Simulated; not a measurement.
**CH₂S (SMILES C=S): single points off equilibrium**

How do the functionals fare away from a minimum? The structure is a structure displaced at random from a GFN2-xTB minimum.

Computed with an electronic-structure code, Gaussian basis. Level: single points in def2-TZVPP.

Cores are frozen in the correlated methods.

### Step 1. The system as given

SMILES `C=S`, 4 atoms, charge 0, spin multiplicity 1.

Atoms are counted from 1 here; the program's logs count them from 0.

Bond lengths: C1–S2 1.566 Å, C1–H3 1.118 Å, C1–H4 1.124 Å. Angles: S2–C1–H3 122.5°, S2–C1–H4 124.0°, H3–C1–H4 113.5°.

As a file:

```xyz
4
charge 0, multiplicity 1
C    -0.07580   -0.04590    0.00410
S     1.33050    0.49790    0.42840
H    -0.91360   -0.17620    0.73280
H    -0.35940   -0.29710   -1.05360
```

### Step 2. CCSD(T)/def2-TZVPP

run/in.yaml reads:

```yaml
crystal:
  periodic: [false, false, false]
  atoms:
    - {symbol: C, position_ang: [-0.075800, -0.045900, 0.004100]}
    - {symbol: S, position_ang: [1.330500, 0.497900, 0.428400]}
    - {symbol: H, position_ang: [-0.913600, -0.176200, 0.732800]}
    - {symbol: H, position_ang: [-0.359400, -0.297100, -1.053600]}
basis:
  gaussian: {orbitals: def2-TZVPP}
correlation: {method: ccsd_t}
output: {forces: true}
```

The command line of these runs was not kept.

### Step 3. PBE0-D4/def2-TZVPP

run/in.yaml: that of step 2 with these lines changed.

```diff
@@ -9,3 +9,3 @@
   gaussian: {orbitals: def2-TZVPP}
-correlation: {method: ccsd_t}
-output: {forces: true}
+hamiltonian: {xc: pbe0, dispersion: d4}
+output: {forces: true, orbitals: {seedname: orbitals}}
```

### Step 4. wB97M-V/def2-TZVPP

run/in.yaml: that of step 3 with these lines changed.

```diff
@@ -9,3 +9,3 @@
   gaussian: {orbitals: def2-TZVPP}
-hamiltonian: {xc: pbe0, dispersion: d4}
-output: {forces: true, orbitals: {seedname: orbitals}}
+hamiltonian: {xc: {name: wB97M-V}}
+output: {forces: true}
```

### Step 5. r2SCAN-D4/def2-TZVPP

run/in.yaml: that of step 4 with these lines changed.

```diff
@@ -9,3 +9,3 @@
   gaussian: {orbitals: def2-TZVPP}
-hamiltonian: {xc: {name: wB97M-V}}
+hamiltonian: {xc: r2scan, dispersion: d4}
 output: {forces: true}
```

### Step 6. PBE-D4/def2-TZVPP

run/in.yaml: that of step 5 with these lines changed.

```diff
@@ -9,3 +9,3 @@
   gaussian: {orbitals: def2-TZVPP}
-hamiltonian: {xc: r2scan, dispersion: d4}
+hamiltonian: {xc: pbe, dispersion: d4}
 output: {forces: true}
```

### Step 7. BLYP-D4/def2-TZVPP

run/in.yaml: that of step 6 with these lines changed.

```diff
@@ -9,3 +9,3 @@
   gaussian: {orbitals: def2-TZVPP}
-hamiltonian: {xc: pbe, dispersion: d4}
+hamiltonian: {xc: {name: BLYP}, dispersion: d4}
 output: {forces: true}
```

### Step 8. BHLYP-D4/def2-TZVPP

run/in.yaml: that of step 7 with these lines changed.

```diff
@@ -9,3 +9,3 @@
   gaussian: {orbitals: def2-TZVPP}
-hamiltonian: {xc: {name: BLYP}, dispersion: d4}
+hamiltonian: {xc: {name: BHLYP}, dispersion: d4}
 output: {forces: true}
```

(Steps that only read results are left out.)

Q: Predict the outcome of this session. Wanted: energy less free atoms, CCSD(T)/def2-TZVPP; RMS force component; RMS force error; HOMO and LUMO, PBE0-D4; T1 diagnostic.

As calculated:

```
                                  quantity                                                                                            value
energy less free atoms, CCSD(T)/def2-TZVPP                                                                                  -314.0 kcal/mol
                       RMS force component                                                             0.925 to 1.225 eV/Å over the methods
                           RMS force error  PBE0-D4 0.319, wB97M-V 0.330, r2SCAN-D4 0.254, PBE-D4 0.226, BLYP-D4 0.156, BHLYP-D4 0.414 eV/Å
                    HOMO and LUMO, PBE0-D4                                                                               -6.66 and -2.41 eV
                             T1 diagnostic                                                                                            0.015
```

In words: Against CCSD(T) the functionals' energies less atoms differ by -18.8 to +4.1 kcal/mol, PBE-D4 by -18.8 kcal/mol. A larger basis would deepen the CCSD(T) value, while the functionals are nearly converged already, so the order here is not reliable. On forces the order runs from BLYP-D4 to BHLYP-D4. Frozen-core CCSD(T) forces in triple zeta carry basis errors of their own, and this is one geometry, so small gaps rank nothing. The restricted Hartree–Fock reference is unstable towards an unrestricted one at one or more of these structures.

**Sources of the measured values.**

Thioformaldehyde, $\mathrm{H_2CS}$: gas-phase measurements on the free molecule

The rotational constants of the ground vibrational state are the best established values. For the main isotopologue, made by pyrolysis of trimethylene sulfide, a combined fit of rotational and infrared data in Watson's S reduction gives $(B+C)/2 = 17175.74627 \pm 0.00015$ MHz, $(B-C)/4 = 261.624045 \pm 0.000017$ MHz and $A-(B+C)/2 = 274437.607 \pm 0.011$ MHz [2]. Uncertainties here and below are one standard deviation where they come from the fits. The separate constants are $A_0 = 291613.34$, $B_0 = 17698.994$ and $C_0 = 16652.498$ MHz [1].

For $\mathrm{H_2C^{34}S}$, $(B+C)/2$ is $16882.91166 \pm 0.00011$ MHz and $A-(B+C)/2$ is $274729.46 \pm 0.19$ MHz [2]. $\mathrm{H_2{}^{13}CS}$ has $B_0 = 16998.786$ and $C_0 = 16031.192$ MHz, and HDCS has $A_0 = 202715.3$, $B_0 = 16110.811$ and $C_0 = 14891.548$ MHz [1].

One shift is decisive when these constants are set beside a calculated geometry. The equilibrium constants are larger than the ground-state ones, by about 1 % in $A$ and about half a percent in $B$ and $C$, which is far more than the experimental uncertainty.

Four fundamentals of the main isotopologue come from the combined fit, which treats their upper states as interacting [2]:
- $\nu_4$ (out-of-plane bend): $990.182588 \pm 0.000019$ cm$^{-1}$
- $\nu_6$ ($\mathrm{CH_2}$ rock): $991.020207 \pm 0.000019$ cm$^{-1}$
- $\nu_3$ (C=S stretch): $1059.205183 \pm 0.000017$ cm$^{-1}$
- $\nu_2$ ($\mathrm{CH_2}$ bend): $1455.495737 \pm 0.000025$ cm$^{-1}$

The $\nu_4$ and $\nu_6$ levels lie only 0.84 cm$^{-1}$ apart, so a calculation can easily reverse their order.

The $\mathrm{CH_2}$ stretches, quoted from earlier infrared work, are at 2971.03 cm$^{-1}$ ($\nu_1$, symmetric) and 3024.62 cm$^{-1}$ ($\nu_5$, antisymmetric) [2]. Harmonic values for these two modes lie higher, by roughly 4 to 5 %.

Hyperfine structure in the rotational spectrum of $\mathrm{H_2C^{33}S}$ gives the $^{33}$S quadrupole coupling constants $\chi_{aa} = -11.889 \pm 0.012$, $\chi_{bb} = 49.967 \pm 0.016$ and $\chi_{cc} = -38.078 \pm 0.016$ MHz [1]. The tensor is traceless, so only two of the three are independent.

Two effective structures agree within their uncertainties. The $r_{I,\epsilon}$ fit to ground-state moments of inertia of several isotopologues gives $r(\mathrm{CS}) = 161.025 \pm 0.030$ pm, $r(\mathrm{CH}) = 109.246 \pm 0.021$ pm and an H–C–S angle of $121.562 \pm 0.012^\circ$ [1]. An earlier substitution structure, quoted in the same paper, has $161.08 \pm 0.09$ pm, $109.25 \pm 0.09$ pm and $121.57 \pm 0.03^\circ$ [1]. Neither is an equilibrium geometry.

The dipole moment, which lies along the $a$ axis, is 1.6491 D, a value that both papers take from earlier work [1][2].

The least secure value is $\nu_4$ of $\mathrm{H_2C^{34}S}$, $990.02140 \pm 0.00011$ cm$^{-1}$, obtained from Coriolis perturbations in the rotational spectrum [2]. The energies of the other three excited states were estimated and held fixed in that analysis [2]. The quoted uncertainty therefore depends on those estimates, and the true one is probably larger.

Sources

[1] "Laboratory spectroscopic study of isotopic thioformaldehyde, H$_{2}$CS, and determination of its equilibrium structure" (2018, arXiv:1812.01554)
[2] "Rotational spectroscopy of the thioformaldehyde isotopologues H$_2$CS and H$_2$C$^{34}$S in four interacting excited vibrational states and an account on the rotational spectrum of thioketene, H$_2$CCS" (2023, arXiv:2309.08992)

Wall-clock times with 4 atoms in the input: BLYP-D4/def2-TZVPP, 0.4 s; PBE-D4/def2-TZVPP, 0.4 s; PBE0-D4/def2-TZVPP, 0.4 s; BHLYP-D4/def2-TZVPP, 0.45 s; r2SCAN-D4/def2-TZVPP, 0.8 s; wB97M-V/def2-TZVPP, 1.2 s; CCSD(T)/def2-TZVPP, 3.8 s. They ran on 4 threads (processor not recorded). Each time covers all that its run computed. The program was a development build.
